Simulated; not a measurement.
# C4H5F: a spread of methods and bases, part 2 of 2

Gaussian basis; the settings change from run to run.

**7. wB97/def2-SVP**

Set apart from the defaults: charge -1, multiplicity 2, atoms shaken by 0.08 Å, relativity set to scalar.

in.yaml reads:

```yaml
crystal:
  periodic: [false, false, false]
  atoms:
    - {symbol: C, position_ang: [-0.624984, -0.930230, 0.767438]}
    - {symbol: C, position_ang: [0.545035, 0.016411, 0.437030]}
    - {symbol: C, position_ang: [0.310987, 0.931369, -0.721309]}
    - {symbol: C, position_ang: [0.314963, 1.345403, -1.654029]}
    - {symbol: F, position_ang: [-0.039422, 2.257172, -2.864492]}
    - {symbol: H, position_ang: [-1.598692, -0.578356, 0.890989]}
    - {symbol: H, position_ang: [-0.712600, -1.565506, -0.210546]}
    - {symbol: H, position_ang: [-0.303852, -1.627693, 1.530634]}
    - {symbol: H, position_ang: [0.592563, 0.608292, 1.379028]}
    - {symbol: H, position_ang: [1.495739, -0.519630, 0.296655]}
basis:
  gaussian: {orbitals: def2-SVP}
total_charge: -1
magnetization: {spin_polarized: true, initial_magnetization: 1}
hamiltonian: {xc: {name: wB97}, pseudopotentials: {relativity: scalar}}
output: {forces: true}
```

Started as:

```
$ dft run in.yaml --threads 2 --pin off --events-out ev --progress --plain --max-ram 4352MiB
```

Output, cut to the lines that bear on the results:

```text
Functional definition: wB97
  name "wB97"
  cite "Chai & Head-Gordon, J. Chem. Phys. 128, 084106 (2008) doi:10.1063/1.2834918"
  cite "Becke, J. Chem. Phys. 107, 8554 (1997) doi:10.1063/1.475007"
[...]
  # The coefficients of nought are those of the uniform gas.
[...]
      + integral(e_c_pw_opposite_spin*poly(b97_u_opposite, 1, cos1, cos2, cos3, cos4))
1070 factors; their error is unknown
319 factors; integrals over basis functions are off by at most 1.9e-5 eV
[...]
mean field -6934.64592374 eV, -254.8435372257 hartree, gradient 7.5e-5 eV, S^2 0.755315; 0 other end points of the search recorded, 0 dependent functions left out
[...]
reference -6934.64591709 eV, -254.8435369814 hartree; 20, 19 occupied and 75, 76 virtual orbitals, 1070 factors
Total energy: -6934.64591709 eV, -254.8435369814 hartree
Relativity: scalar
Atom 0 at    -0.624984    -0.930230     0.767438 Å, force     2.829894    -2.611810    -3.966358 eV/Å
Atom 1 at     0.545035     0.016411     0.437030 Å, force    -1.715977     2.131067     0.625780 eV/Å
Atom 2 at     0.310987     0.931369    -0.721309 Å, force    -1.059384   -16.221632    36.761515 eV/Å
Atom 3 at     0.314963     1.345403    -1.654029 Å, force     2.877004    12.772469   -34.428160 eV/Å
Atom 4 at    -0.039422     2.257172    -2.864492 Å, force    -1.616401     2.558152    -2.045529 eV/Å
Atom 5 at    -1.598692    -0.578356     0.890989 Å, force    -1.859727     1.479593     0.678619 eV/Å
Atom 6 at    -0.712600    -1.565506    -0.210546 Å, force    -0.122655     0.581395     1.512446 eV/Å
Atom 7 at    -0.303852    -1.627693     1.530634 Å, force    -0.160239    -0.452818     0.810597 eV/Å
Atom 8 at     0.592563     0.608292     1.379028 Å, force     0.770244     0.147522    -0.114492 eV/Å
Atom 9 at     1.495739    -0.519630     0.296655 Å, force     0.057240    -0.383938     0.165583 eV/Å
Dipole moment:    -0.136356    -0.794827     1.052155 e Å
```

It took 9 s on 2 threads of Arm Neoverse V1, shared host.

Largest force 40.195 eV/Å, ⟨S²⟩ 0.755.

**8. rPW86-PBE/pcseg-2**

Options: atoms shaken by 0.03 Å, rVV10 dispersion.

in.yaml reads:

```yaml
crystal:
  periodic: [false, false, false]
  atoms:
    - {symbol: C, position_ang: [-0.532231, -1.021706, 0.679840]}
    - {symbol: C, position_ang: [0.554883, -0.007863, 0.491881]}
    - {symbol: C, position_ang: [0.399426, 0.820781, -0.712744]}
    - {symbol: C, position_ang: [0.153613, 1.532418, -1.673232]}
    - {symbol: F, position_ang: [-0.029716, 2.209687, -2.711389]}
    - {symbol: H, position_ang: [-1.544370, -0.527519, 0.808134]}
    - {symbol: H, position_ang: [-0.665025, -1.616799, -0.186268]}
    - {symbol: H, position_ang: [-0.426488, -1.561242, 1.547981]}
    - {symbol: H, position_ang: [0.638830, 0.611273, 1.378502]}
    - {symbol: H, position_ang: [1.500158, -0.531907, 0.375222]}
basis:
  gaussian: {orbitals: pcseg-2}
hamiltonian: {xc: {name: rPW86-PBE}, dispersion: rvv10}
```

Same command.

Output, cut to the lines that bear on the results:

```text
Functional definition: rPW86-PBE+rVV10
  name "rPW86-PBE+rVV10"
  cite "Murray, Lee & Langreth, J. Chem. Theory Comput. 5, 2754 (2009) doi:10.1021/ct900365q"
  cite "Perdew, Burke & Ernzerhof, Phys. Rev. Lett. 77, 3865 (1996) doi:10.1103/PhysRevLett.77.3865"
  cite "Vydrov & Van Voorhis, J. Chem. Phys. 133, 244103 (2010) doi:10.1063/1.3521275"
  cite "Sabatini, Gorni & de Gironcoli, Phys. Rev. B 87, 041108(R) (2013) doi:10.1103/PhysRevB.87.041108"
  parent "pbe"
[...]
1055 factors; their error is unknown
[...]
mean field -6956.76021772 eV, -255.6562225398 hartree, gradient 6.9e-5 eV, S^2 0.000000; 0 other end points of the search recorded, 0 dependent functions left out
reference -6956.76033435 eV, -255.6562268260 hartree; 19, 19 occupied and 201, 201 virtual orbitals, 1055 factors
Total energy: -6956.76033435 eV, -255.6562268260 hartree
```

Run time: 9 s. Hardware: 2 threads of Arm Neoverse V1, shared host.

**9. PBE0/6-31++G****

Options: coordinates scaled by 1.12, D4 dispersion, relativity set to scalar, high accuracy.

in.yaml reads:

```yaml
crystal:
  periodic: [false, false, false]
  atoms:
    - {symbol: C, position_ang: [-0.647536, -1.125226, 0.753249]}
    - {symbol: C, position_ang: [0.616500, 0.003468, 0.535687]}
    - {symbol: C, position_ang: [0.408454, 0.944648, -0.781414]}
    - {symbol: C, position_ang: [0.210554, 1.701000, -1.867559]}
    - {symbol: F, position_ang: [0.008717, 2.514713, -3.026158]}
    - {symbol: H, position_ang: [-1.720782, -0.555649, 0.886047]}
    - {symbol: H, position_ang: [-0.734223, -1.871809, -0.210606]}
    - {symbol: H, position_ang: [-0.445943, -1.804618, 1.749949]}
    - {symbol: H, position_ang: [0.709458, 0.720794, 1.525733]}
    - {symbol: H, position_ang: [1.687873, -0.584777, 0.438208]}
basis:
  gaussian: {orbitals: "6-31++G**"}
hamiltonian: {xc: {name: PBE0}, dispersion: d4, pseudopotentials: {relativity: scalar}}
accuracy: high
```

The command is unchanged.

Output:

```text
Functional definition: PBE0
  name "PBE0"
  cite "Adamo & Barone, J. Chem. Phys. 110, 6158 (1999) doi:10.1063/1.478522"
  cite "Perdew, Burke & Ernzerhof, Phys. Rev. Lett. 77, 3865 (1996) doi:10.1103/PhysRevLett.77.3865"
  parent pbe
  parameter a = 0.25
  parameter kappa = 0.804
  parameter beta = 0.06672455060314922
  exchange = (1 - a)*pbe_x(kappa = kappa, mu = beta*pi^2/3) + a*exact_x
  correlation = pbe_c(beta = beta)
2633 factors; integrals over basis functions are off by at most 3.7e-9 eV
mean field evaluation 1: about -6929.9242 eV, gradient 5.2e1 eV
mean field evaluation 2: about -6916.8910 eV, gradient 8.5e1 eV
mean field evaluation 4: about -6936.7632 eV, gradient 4.6e0 eV
mean field evaluation 8: about -6936.9102 eV, gradient 5.0e-1 eV
mean field evaluation 16: about -6936.9109 eV, gradient 1.1e-4 eV
mean field -6936.91094382 eV, -254.9267751784 hartree, gradient 4.9e-8 eV, S^2 0.000000; 0 other end points of the search recorded, 0 dependent functions left out
reference -6936.91094908 eV, -254.9267753717 hartree; 19, 19 occupied and 106, 106 virtual orbitals, 2633 factors
Total energy: -6937.02911296 eV, -254.9311178140 hartree
Relativity: scalar
```

It took 7.5 s on 2 threads of Arm Neoverse V1, shared host; peak memory 0.52 GiB.

**10. rPW86-PBE/aug-pcseg-2**

Set apart from the defaults: multiplicity 3, restricted open-shell orbitals, coordinates scaled by 0.92.

in.yaml reads:

```yaml
crystal:
  periodic: [false, false, false]
  atoms:
    - {symbol: C, position_ang: [-0.531904, -0.924293, 0.618740]}
    - {symbol: C, position_ang: [0.506411, 0.002849, 0.440029]}
    - {symbol: C, position_ang: [0.335516, 0.775961, -0.641876]}
    - {symbol: C, position_ang: [0.172955, 1.397250, -1.534066]}
    - {symbol: F, position_ang: [0.007160, 2.065657, -2.485773]}
    - {symbol: H, position_ang: [-1.413500, -0.456426, 0.727824]}
    - {symbol: H, position_ang: [-0.603112, -1.537558, -0.172998]}
    - {symbol: H, position_ang: [-0.366311, -1.482364, 1.437458]}
    - {symbol: H, position_ang: [0.582769, 0.592081, 1.253281]}
    - {symbol: H, position_ang: [1.386467, -0.480353, 0.359957]}
basis:
  gaussian: {orbitals: aug-pcseg-2}
magnetization: {spin_polarized: false, initial_magnetization: 2}
hamiltonian: {xc: {name: rPW86-PBE}}
```

Launched as before.

Output, cut to the lines that bear on the results:

```text
Functional definition: rPW86-PBE
  name "rPW86-PBE"
  cite "Murray, Lee & Langreth, J. Chem. Theory Comput. 5, 2754 (2009) doi:10.1021/ct900365q"
  cite "Perdew, Burke & Ernzerhof, Phys. Rev. Lett. 77, 3865 (1996) doi:10.1103/PhysRevLett.77.3865"
  parent pbe
[...]
1312 factors; their error is unknown
[...]
mean field -6952.10607046 eV, -255.4851857827 hartree, gradient 8.2e-6 eV, S^2 2.000000; 10 other end points of the search recorded, 1 dependent functions left out
reference -6952.10619762 eV, -255.4851904558 hartree; 20, 18 occupied and 324, 326 virtual orbitals, 1312 factors
Total energy: -6952.10619762 eV, -255.4851904558 hartree
```

Wall time 5.1 min (2 threads of Arm Neoverse V1, shared host); peak memory 1.8 GiB.

**11. The runs in one table**

```csv
level,charge,multiplicity,geometry,functions,energy (eV),time
B2PLYP/aug-cc-pVDZ,0,1,scaled,160,-6937.572,7.5 s
wB97X-V/cc-pVDZ,0,1,relaxed,95,-6945.617,45 s
wB97M-V/x2c-TZVPPall,0,1,relaxed,225,-6947.883,15 s
RPBE/6-31++G**,0,3,relaxed,125,-6938.348,1.8 min
B97M-V/aug-cc-pVDZ,0,1,relaxed,160,-6943.613,74 s
wB97/def2-SVP,-1,2,shaken,95,-6934.646,9 s
rPW86-PBE/pcseg-2,0,1,shaken,220,-6956.760,9 s
PBE0/6-31++G**,0,1,scaled,125,-6937.029,7.5 s
rPW86-PBE/aug-pcseg-2,0,3,scaled,345,-6952.106,5.1 min
```

**12. Summary of results**

This closing draws on all 2 parts.

```
                                         quantity                           value
                                             runs                               9
                                         quickest       B2PLYP/aug-cc-pVDZ, 7.5 s
                                          slowest  rPW86-PBE/aug-pcseg-2, 5.1 min
spread of total energies, same state and geometry                          4.3 eV
                  dipole, same state and geometry                  1.18 to 1.32 D
```

In words: rPW86-PBE/aug-pcseg-2 took 41 times as long as B2PLYP/aug-cc-pVDZ. The jobs differ in tasks and options as well as level. Total energies at one charge and spin differ by 4 eV between levels, so only differences within one level mean anything. At the PBE0-D4/def2-TZVP geometry and in the same state, runs without warnings or point charges leave forces up to 0.94 eV/Å (B97M-V/aug-cc-pVDZ). At that geometry and state the dipole changes by 13 % between the lowest and highest value.
